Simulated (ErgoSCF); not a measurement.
# C4H4S (thiophene) at B3LYP/6-31G(d) (spherical functions)

Aim: the energy change on altering one bond length of C4H4S (thiophene) at B3LYP/6-31G* (spherical functions), from 2 runs. 

The results are computed with ErgoSCF 3.8.

5 further runs of the same task are left out: 2 that didn't finish, 3 set aside as unsound or not needed.

**Measured values to compare with.**

NIST CCCBDB quotes, for the gas: dipole moment 0.55 D.

The runs below are set against these values where they give the same quantity.

## (1) The structure to begin with

The species is C4H4S (9 atoms), meant as a singlet with charge 0. SMILES: `c1ccsc1`. Geometry: relaxed at PBE0-D4/def2-TZVP.

Bond lengths: C1–C2 1.417 Å, C2–C3 1.364 Å, C3–S4 1.705 Å, C1–C5 1.364 Å, S4–C5 1.705 Å, C1–H6 1.082 Å, C2–H7 1.082 Å, C3–H8 1.079 Å, C5–H9 1.079 Å. Some angles: C1–C2–C3 112.4°, C2–C1–C5 112.4°, C2–C3–S4 111.4°, C3–S4–C5 92.3°, C1–C5–S4 111.4°, C1–C2–H7 124.1°, C3–C2–H7 123.4°, C2–C1–H6 124.2°, C5–C1–H6 123.4°, C2–C3–H8 128.2°.

## (2) The energy at B3LYP/6-31G(d) (spherical functions)

File geom.xyz:

```xyz
9
C4H4S
C      0.186540     0.976610     0.011980
C      0.967950    -0.201570     0.105640
C      0.212410    -1.334510     0.033830
S     -1.442710    -0.968540    -0.146990
C     -1.143300     0.709570    -0.128670
H      0.592310     1.978910     0.047300
H      2.043620    -0.209320     0.221250
H      0.542160    -2.361140     0.077720
H     -1.958980     1.409980    -0.222080
```

File job.ego:

```
set_nthreads(1)
molecule "geom.xyz"
scf.max_number_of_iterations = 120
scf.use_diagonalization = 1
XC.angint = 41
basis = "6-31G*"
scf.convergence_threshold = 1e-06
tmpdir = "."
XC.sparse_mode = 0
XC.radint = 1e-11
scf.output_mulliken_pop = 1
run "B3LYP-G"
```

The basis set 6-31G* is read from a file made from the Basis Set Exchange's data (not shown).

Run with:

```console
$ ergo < job.ego
```

Log:

```text
[...]
INDF Weighted mixed functional:
[...]
INSC Energy   1 =       -246.25424262852
[...]
INDE E_LUMO =         -0.00394093689
[...]
INSC Energy  15 =       -552.99560751514  ( diff     -0.000000000023874 )
[...]
RESC CONVERGED after  15 iterations.
RESC FINAL ENERGY:       -552.99560751514
[...]
INSC SCF: dipole_moment_x [atomic units] =       0.18205483
INSC SCF: dipole_moment_y [atomic units] =       0.12221397
INSC SCF: dipole_moment_z [atomic units] =       0.01854233
[...]
```

Wall time 75 s (1 thread of Arm Neoverse N1, shared host); peak memory 0.26 GiB.

## (3) The distorted shape

File ergo.in:

```
set_nthreads("env")
XC.radint = 1e-11
scf.max_number_of_iterations = 120
scf.use_diagonalization = 1
XC.angint = 41
XC.sparse_mode = 0
tmpdir = "."
scf.convergence_threshold = 1e-06
basis = "6-31G*"
scf.output_mulliken_pop = 1
molecule_inline Angstrom
C  -0.300394 -0.226174 -0.030405
C  0.481016 -1.404354 0.063255
C  -0.274524 -2.537294 -0.008555
S  -1.929644 -2.171324 -0.189375
C  -1.630234 -0.493214 -0.171055
H  0.592310 1.978910 0.047300
H  1.556686 -1.412104 0.178865
H  0.055226 -3.563924 0.035335
H  -2.445914 0.207196 -0.264465
EOF
run "B3LYP-G"
```

The basis set 6-31G* is read from a file made from the Basis Set Exchange's data (not shown).

Run with:

```console
$ ergo ergo.in
```

Log:

```text
[...]
INDF Weighted mixed functional:
[...]
INSC Energy   1 =       -245.91572699858
[...]
INDE E_LUMO =         -0.12836139225
[...]
INSC Energy  29 =       -552.80913987551  ( diff     -0.000000010136091 )
[...]
RESC CONVERGED after  29 iterations.
RESC FINAL ENERGY:       -552.80913987551
[...]
INSC SCF: dipole_moment_x [atomic units] =      -0.06310418
INSC SCF: dipole_moment_y [atomic units] =      -0.45874603
INSC SCF: dipole_moment_z [atomic units] =      -0.00300022
[...]
```

It took 2.4 min on 1 thread of Arm Neoverse N1, shared host; peak memory 0.41 GiB.

## (4) Results

Level: B3LYP/6-31G* (spherical functions).

| quantity | value |
| --- | --- |
| first shape: total energy | -552.99561 Eh |
| first shape: dipole moment | 0.56 D |
| distorted shape: total energy | -552.80914 Eh |
| distorted shape: dipole moment | 1.18 D |
| energy change with the C1–H6 bond stretched from 1.082 to 2.380 Å | 5.074 eV |

**Reading.** One bond (distorted shape) is far stretched, which a spin-restricted single reference describes badly; a broken-symmetry solution may lie lower. With the C1–H6 bond stretched from 1.082 to 2.380 Å the energy rises by 5.07 eV (490 kJ/mol). The first shape isn't relaxed at this level, so the change isn't measured from a minimum. A restricted reference can't describe the breaking bond well at this length. Mulliken charges (first shape) run from -0.34 on C3 to +0.26 on S4; they depend strongly on the basis. The measured dipole moment is 0.55 D (NIST CCCBDB); the computed value is within 0.01 D.
